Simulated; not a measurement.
# BSiH2 (quartet): trial inputs and their diagnosis at scale of all distances = 1.000

2 inputs are run for BSiH2 (quartet) as typed; the log has to tell whether the result can be used and what must change.

Computed with an electronic-structure code, Gaussian basis. Level: the settings change from run to run.

12 further runs of the same task are left out: 10 that didn't finish, 2 set aside as unsound or not needed.

**1. The system**

The geometry derives from a PBE0/def2-TZVP stationary point (not a proven minimum). All distances are scaled together.

4 atoms, charge 0, spin multiplicity 4.

Atoms are counted from 1 here; the program's logs count them from 0.

Bond lengths: Si1–B2 1.993 Å, B2–H3 1.191 Å, B2–H4 1.191 Å. Angles: Si1–B2–H3 115.4°, Si1–B2–H4 115.4°, H3–B2–H4 129.2°.

As a file:

```xyz
4
BH2Si
Si    0.0000    0.0000    0.6500
B     0.0000    0.0000   -1.3428
H     0.0000   -1.0760   -1.8539
H     0.0000    1.0760   -1.8539
```

**2. Input 1**

in.yaml reads:

```yaml
crystal:
  periodic: [false, false, false]
  atoms:
    - {symbol: Si, position_ang: [0.000000, 0.000000, 0.649966]}
    - {symbol: B, position_ang: [0.000000, 0.000000, -1.342837]}
    - {symbol: H, position_ang: [0.000000, -1.075954, -1.853888]}
    - {symbol: H, position_ang: [0.000000, 1.075954, -1.853888]}
basis:
  gaussian: {orbitals: 6-31G}
magnetization: {spin_polarized: false, initial_magnetization: 3}
correlation: {active_space: {ras: {orbitals: [3, 3, 14], electrons: 10, max_holes: 2, max_particles: 2}, fixed_orbitals: true}}
```

Started as:

```sh
$ dft run in.yaml --threads 1 --pin off --events-out ev --progress --plain --max-ram 2393MiB
```

The program printed:

```text
Functional definition: HF
  name "HF"
  cite "Fock, Z. Phys. 61, 126 (1930) doi:10.1007/BF01340294"
  parent pbe
  exchange = exact_x
  correlation = 0
330 factors; integrals over basis functions are off by at most 2.5e-4 eV
mean field evaluation 1: about -8560.1906 eV, gradient 8.9e0 eV
mean field evaluation 2: about -8560.1899 eV, gradient 8.9e0 eV
mean field evaluation 4: about -8561.1207 eV, gradient 1.3e0 eV
mean field evaluation 8: about -8561.2689 eV, gradient 1.0e-1 eV
mean field -8561.26896620 eV, -314.6208314713 hartree, gradient 2.6e-6 eV, S^2 3.750000; 0 other end points of the search recorded, 0 dependent functions left out
reference -8561.26896620 eV, -314.6208314713 hartree; 12, 9 occupied and 14, 17 virtual orbitals, 330 factors
Error: 10 electrons in 20 orbitals form no window around the highest filled level of the reference
```

Run time: 0.12 s. Hardware: 1 thread of Arm Neoverse V2, shared host.

Diagnosis: The run stopped with an error. The electron count of the restricted space is wrong. Fix: count the correlated electrons again.

**3. Input 2**

in.yaml reads:

```yaml
crystal:
  periodic: [false, false, false]
  atoms:
    - {symbol: Si, position_ang: [0.000000, 0.000000, 0.649966]}
    - {symbol: B, position_ang: [0.000000, 0.000000, -1.342837]}
    - {symbol: H, position_ang: [0.000000, -1.075954, -1.853888]}
    - {symbol: H, position_ang: [0.000000, 1.075954, -1.853888]}
basis:
  gaussian: {orbitals: "6-31++G**"}
magnetization: {spin_polarized: false, initial_magnetization: 3}
correlation: {active_space: {window: {electrons: 5, orbitals: 5}, states: [{multiplicity: 4, weights: [1, 1]}], root: 5}}
scf: {lower_state_search: light}
```

Launched as before.

The program printed:

```text
Error: the active space averages no state 5, counted from zero
```

Run time: 0.03 s. Hardware: 1 thread of Arm Neoverse V2, shared host.

What is wrong: The run was refused. The root asked for lies beyond the states averaged. Fix: average more states or name a lower root.

**4. Summary**

```
input                  level                ended                                                cause    time
    1             CISD/6-31G  stopped by an error  the electron count of the restricted space is wrong  0.12 s
    2  CASSCF(5,5)/6-31++G**              refused   the root asked for lies beyond the states averaged  0.03 s
```

1 stopped by an error, 1 refused.
